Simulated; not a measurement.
**B2H2 (singlet): from Hartree-Fock to the top rungs at distance B1–B2 = 3.317 Å, cc-pVTZ**

How much of the correlation energy of B2H2 (singlet) does each wave-function method recover here?

Program: an electronic-structure code, Gaussian basis. Level of theory: cc-pVTZ, core rule «outside noble gas», up to 2 orbitals frozen. These are calculated values, not measurements.

Plan: UHF; CCSD(T) on RHF; CCSD(T) on UHF; BCCD(T) on RHF; CCSDT(Q) on RHF; CCSDT(Q) on UHF; CASSCF and NEVPT2, 2 electrons in 2 orbitals; CASSCF and MRCISD+Q, 8 electrons in 10 orbitals; CASSCF and NEVPT2, 8 electrons in 10 orbitals.

6 further runs of the same task are left out: 6 for a known fault of the program. Runs told in other sessions of the task aren't counted.

### Step 1. The system

The geometry derives from a PBE0/def2-TZVP stationary point (not a proven minimum). One bond is set to the value named and the two fragments are kept rigid.

4 atoms, charge 0, spin multiplicity 1.

Atoms are counted from 1 here; the program's logs count them from 0.

Bond lengths: B1–H3 1.199 Å, B1–H4 1.199 Å. Angles: H3–B1–H4 117.3°.

In the tables R marks a restricted determinant and U an unrestricted one; 'pair' is the active space of 2 electrons in 2 orbitals; 'valence' is the active space of 8 electrons in 10 orbitals; energies count from the table's Hartree-Fock row.

### Step 2. UHF

in.yaml reads:

```yaml
crystal:
  periodic: [false, false, false]
  atoms:
    - {symbol: B, position_ang: [0.000000, 0.000000, 1.463882]}
    - {symbol: B, position_ang: [0.000000, 0.000000, -1.853118]}
    - {symbol: H, position_ang: [0.000000, 1.023985, 2.087438]}
    - {symbol: H, position_ang: [0.000000, -1.023985, 2.087438]}
basis:
  gaussian: {orbitals: cc-pVTZ}
magnetization: {spin_polarized: true, initial_magnetization: 0}
hamiltonian: {xc: hf}
output: {orbitals: {seedname: orbitals}}
```

The run is started by

```
$ dft run in.yaml --threads 1 --pin off --events-out ev --progress --plain --max-ram 2816MiB --backend cpu
```

Log:

```text
Functional definition: HF
  name "HF"
  cite "Fock, Z. Phys. 61, 126 (1930) doi:10.1007/BF01340294"
  parent pbe
  exchange = exact_x
  correlation = 0
626 factors; their error is unknown
mean field evaluation 1: about -1364.1906 eV, gradient 1.2e1 eV
mean field evaluation 2: about -1366.2506 eV, gradient 8.8e0 eV
mean field evaluation 4: about -1366.9738 eV, gradient 4.6e-1 eV
mean field evaluation 8: about -1366.9806 eV, gradient 1.3e-1 eV
mean field evaluation 16: about -1368.3733 eV, gradient 1.8e0 eV
mean field evaluation 32: about -1368.4863 eV, gradient 1.0e-3 eV
mean field evaluation 64: about -1368.4667 eV, gradient 7.0e-2 eV
mean field evaluation 96: about -1368.4685 eV, gradient 2.2e-3 eV
mean field evaluation 128: about -1368.4819 eV, gradient 1.7e-2 eV
mean field evaluation 160: about -1368.4769 eV, gradient 2.1e-2 eV
mean field evaluation 192: about -1364.9005 eV, gradient 1.5e1 eV
mean field evaluation 224: about -1368.4555 eV, gradient 1.4e0 eV
mean field evaluation 256: about -1368.4666 eV, gradient 3.1e-3 eV
mean field evaluation 288: about -1368.4662 eV, gradient 5.9e-2 eV
mean field evaluation 320: about -1368.4689 eV, gradient 1.3e-1 eV
mean field evaluation 352: about -1368.4863 eV, gradient 5.7e-6 eV
mean field -1368.48630181 eV, -50.2909439984 hartree, gradient 5.7e-6 eV, S^2 1.044569; 11 other end points of the search recorded, 0 dependent functions left out
reference -1368.48630181 eV, -50.2909439984 hartree; 6, 6 occupied and 82, 82 virtual orbitals, 626 factors
Total energy: -1368.48630181 eV, -50.2909439984 hartree
```

Wall time 4.6 s (1 thread of AMD EPYC 7R13, shared host).

From the report: ⟨S²⟩ of the determinant 1.045 (pure singlet: 0.00). The determinant of HF (⟨S²⟩ 1.04) is far from a pure spin state, so its energy mixes those of several spin states; that is harmless only where they are near-degenerate.

The unrestricted solution breaks the spin symmetry, so the restricted determinant is unstable here.

### Step 3. CCSD(T) on RHF

in.yaml, as its differences from that of step 2:

```diff
@@ -9,4 +9,4 @@
   gaussian: {orbitals: cc-pVTZ}
-magnetization: {spin_polarized: true, initial_magnetization: 0}
-hamiltonian: {xc: hf}
-output: {orbitals: {seedname: orbitals}}
+magnetization: {spin_polarized: false}
+correlation: {method: ccsd_t, electrons: outside_noble_gas}
+output: {forces: true}
```

Same command.

Log, cut to the lines that bear on the results:

```text
Functional definition: HF
  name "HF"
  cite "Fock, Z. Phys. 61, 126 (1930) doi:10.1007/BF01340294"
  parent pbe
[...]
500 factors; integrals over basis functions are off by at most 1.2e-3 eV
[...]
mean field -1366.98071489 eV, -50.2356146995 hartree, gradient 2.6e-6 eV, S^2 0.000000; 1 other end points of the search recorded, 0 dependent functions left out; unrestricted orbitals would lower it
[...]
determinant -1366.98071489 eV, -50.2356146995 hartree, with singles and doubles -1373.14876668 eV, -50.4622864217 hartree
determinant -1363.72571325 eV, -50.1159955954 hartree, with singles and doubles -1370.92016178 eV, -50.3803867022 hartree
unrestricted determinant -1368.48630581 eV, -50.2909441453 hartree, S^2 1.0446
2 core orbitals not correlated: weight in the atoms' cores, before any rotation towards them, 1.000 or more for the frozen orbitals, at most 0.000 for the correlated occupied ones
reference -1366.98071489 eV, -50.2356146995 hartree; 4, 4 occupied and 82, 82 virtual orbitals, 500 factors
second order -4.76146458 eV of doubles, -0.00000000 eV of singles
cycle   1  -5.46350469 eV  change   -8.1e-1 eV  update   1.2e-1
[...]
cycle  15  -6.16579157 eV  change    2.3e-6 eV  update   9.5e-7
perturbative correction -0.35833075 eV, -0.0131684122 hartree
WARN: these amplitudes may be one of several solutions (largest doubles amplitude 0.36, level shift 0.51 eV)
[...]
Total energy: -1373.50483721 eV, -50.4753717726 hartree
Atom 0 at     0.000000     0.000000     1.463882 Å, force    -0.000000    -0.000000    -0.157431 eV/Å
Atom 1 at     0.000000     0.000000    -1.853118 Å, force     0.000000    -0.000000     0.906520 eV/Å
Atom 2 at     0.000000     1.023985     2.087438 Å, force     0.000000     0.104753    -0.374545 eV/Å
Atom 3 at     0.000000    -1.023985     2.087438 Å, force    -0.000000    -0.104753    -0.374545 eV/Å
Dipole moment:    -0.000000     0.000000    -0.040241 e Å
```

Run time: 12 s. Hardware: 1 thread of AMD EPYC 7R13, shared host; peak memory 0.34 GiB.

From the report: correlation -6.5241 eV; T1 0.033; largest double amplitude 0.36. The report flags that the cluster equations may have other roots.

### Step 4. CCSD(T) on UHF

in.yaml, as its differences from that of step 3:

```diff
@@ -9,3 +9,3 @@
   gaussian: {orbitals: cc-pVTZ}
-magnetization: {spin_polarized: false}
+magnetization: {spin_polarized: true, initial_magnetization: 0}
 correlation: {method: ccsd_t, electrons: outside_noble_gas}
```

The run is started by

```
$ dft run in.yaml --threads 2 --pin off --events-out ev --progress --plain --max-ram 16896MiB --backend cuda --devices 0, --max-vram 18GiB
```

Log, cut to the lines that bear on the results:

```text
Functional definition: HF
  name "HF"
  cite "Fock, Z. Phys. 61, 126 (1930) doi:10.1007/BF01340294"
  parent pbe
[...]
500 factors; integrals over basis functions are off by at most 1.2e-3 eV
[...]
mean field -1368.48630582 eV, -50.2909441456 hartree, gradient 2.7e-6 eV, S^2 1.044569; 28 other end points of the search recorded, 0 dependent functions left out
determinant -1368.48630582 eV, -50.2909441456 hartree, with singles and doubles -1373.16408229 eV, -50.4628492602 hartree
determinant -1368.46851601 eV, -50.2902903822 hartree, with singles and doubles -1373.22479649 eV, -50.4650804657 hartree
determinant -1368.46659488 eV, -50.2902197820 hartree, with singles and doubles -1373.28749107 eV, -50.4673844493 hartree
determinant -1368.46621308 eV, -50.2902057509 hartree, with singles and doubles -1373.13973796 eV, -50.4619546223 hartree
[...]
2 core orbitals not correlated: weight in the atoms' cores, before any rotation towards them, 1.000 or more for the frozen orbitals, at most 0.000 for the correlated occupied ones
reference -1368.46659488 eV, -50.2902197820 hartree; 4, 4 occupied and 82, 82 virtual orbitals, 500 factors
second order -3.55357642 eV of doubles, -0.00000000 eV of singles
cycle   1  -4.72840780 eV  change    1.1e-6 eV  update   5.4e-6
[...]
cycle   6  -4.72840931 eV  change   -6.2e-9 eV  update   8.4e-7
perturbative correction -0.15638735 eV, -0.0057471292 hartree
[...]
Total energy: -1373.35139155 eV, -50.4697327483 hartree
Atom 0 at     0.000000     0.000000     1.463882 Å, force     0.000000     0.000017    -0.153711 eV/Å
Atom 1 at     0.000000     0.000000    -1.853118 Å, force    -0.000000     0.000002     0.905846 eV/Å
Atom 2 at     0.000000     1.023985     2.087438 Å, force    -0.000000     0.105057    -0.376077 eV/Å
Atom 3 at     0.000000    -1.023985     2.087438 Å, force    -0.000000    -0.105076    -0.376058 eV/Å
Dipole moment:    -0.000000     0.000003    -0.029993 e Å
```

Run time: 18 s. Hardware: 1 × H100 (card shared with other runs) with 2 threads of AMD EPYC 7R13, shared host; peak host memory 0.86 GiB.

From the report: ⟨S²⟩ of the determinant 0.904 (pure singlet: 0.00); correlation -4.8848 eV; T1 0.043; largest double amplitude 0.17. The determinant of CCSD(T) (⟨S²⟩ 0.90) is far from a pure spin state, so its energy mixes those of several spin states; high orders of coupled cluster remove much of that, low ones don't.

### Step 5. BCCD(T) on RHF

in.yaml, as its differences from that of step 4:

```diff
@@ -9,4 +9,3 @@
   gaussian: {orbitals: cc-pVTZ}
-magnetization: {spin_polarized: true, initial_magnetization: 0}
-correlation: {method: ccsd_t, electrons: outside_noble_gas}
-output: {forces: true}
+magnetization: {spin_polarized: false}
+correlation: {method: bccd_t, electrons: outside_noble_gas}
```

The run is started by

```
$ dft run in.yaml --threads 1 --pin off --events-out ev --progress --plain --max-ram 2816MiB --backend cpu
```

Log, cut to the lines that bear on the results:

```text
Functional definition: HF
  name "HF"
  cite "Fock, Z. Phys. 61, 126 (1930) doi:10.1007/BF01340294"
  parent pbe
[...]
500 factors; integrals over basis functions are off by at most 1.2e-3 eV
[...]
mean field -1366.98071489 eV, -50.2356146995 hartree, gradient 2.6e-6 eV, S^2 0.000000; 1 other end points of the search recorded, 0 dependent functions left out; unrestricted orbitals would lower it
[...]
determinant -1366.98071489 eV, -50.2356146995 hartree, with singles and doubles -1373.14876668 eV, -50.4622864217 hartree
determinant -1363.72571325 eV, -50.1159955954 hartree, with singles and doubles -1370.92016178 eV, -50.3803867022 hartree
unrestricted determinant -1368.48630581 eV, -50.2909441453 hartree, S^2 1.0446
2 core orbitals not correlated: weight in the atoms' cores, before any rotation towards them, 1.000 or more for the frozen orbitals, at most 0.000 for the correlated occupied ones
reference -1366.98071489 eV, -50.2356146995 hartree; 4, 4 occupied and 82, 82 virtual orbitals, 500 factors
second order -4.76146458 eV of doubles, -0.00000000 eV of singles
cycle   1  -5.49420740 eV  change   -8.4e-1 eV  update   1.2e-1
[...]
cycle  15  -6.15208860 eV  change   -7.6e-7 eV  update   1.8e-6
perturbative correction -0.36879659 eV, -0.0135530249 hartree
WARN: these amplitudes may be one of several solutions (largest doubles amplitude 0.35, level shift 0.51 eV)
Total energy: -1373.50160009 eV, -50.4752528106 hartree
```

It took 7.5 s on 1 thread of AMD EPYC 7R13, shared host; peak memory 0.26 GiB.

From the report: correlation -6.5209 eV; largest double amplitude 0.35. The report flags that the cluster equations may have other roots.

### Step 6. CCSDT(Q) on RHF

in.yaml, as its differences from that of step 5:

```diff
@@ -10,2 +10,2 @@
 magnetization: {spin_polarized: false}
-correlation: {method: bccd_t, electrons: outside_noble_gas}
+correlation: {method: ccsdt_q, electrons: outside_noble_gas}
```

The run is started by

```
$ dft run in.yaml --threads 2 --pin off --events-out ev --progress --plain --max-ram 16896MiB --backend cuda --devices 0, --max-vram 18GiB
```

Log, cut to the lines that bear on the results:

```text
Functional definition: HF
  name "HF"
  cite "Fock, Z. Phys. 61, 126 (1930) doi:10.1007/BF01340294"
  parent pbe
[...]
1053 factors; integrals over basis functions are off by at most 1.9e-7 eV
[...]
mean field -1366.98070922 eV, -50.2356144909 hartree, gradient 1.5e-6 eV, S^2 0.000000; 1 other end points of the search recorded, 0 dependent functions left out; unrestricted orbitals would lower it
[...]
determinant -1366.98070922 eV, -50.2356144909 hartree, with singles and doubles -1373.14877550 eV, -50.4622867460 hartree
determinant -1363.72568159 eV, -50.1159944321 hartree, with singles and doubles -1370.92017750 eV, -50.3803872801 hartree
unrestricted determinant -1368.48631080 eV, -50.2909443287 hartree, S^2 1.0446
2 core orbitals not correlated: weight in the atoms' cores, before any rotation towards them, 1.000 or more for the frozen orbitals, at most 0.000 for the correlated occupied ones
reference -1366.98070922 eV, -50.2356144909 hartree; 4, 4 occupied and 82, 82 virtual orbitals, 1053 factors
second order -4.76151723 eV of doubles, -0.00000000 eV of singles
cycle   1  -5.46350026 eV  change   -8.1e-1 eV  update   1.2e-1
[...]
cycle  23  -6.56114654 eV  change    4.2e-7 eV  update   1.7e-7
perturbative correction -0.02320268 eV, -0.0008526828 hartree
WARN: these amplitudes may be one of several solutions (largest doubles amplitude 0.43, level shift 0.51 eV)
Total energy: -1373.56505843 eV, -50.4775848616 hartree
```

It took 11 s on 1 × H100 (card shared with other runs) with 2 threads of AMD EPYC 7R13, shared host; peak host memory 0.8 GiB.

From the report: correlation -6.5843 eV; T1 0.037; largest double amplitude 0.43. The report flags that the cluster equations may have other roots.

(Part 1 of 2 ends here.)
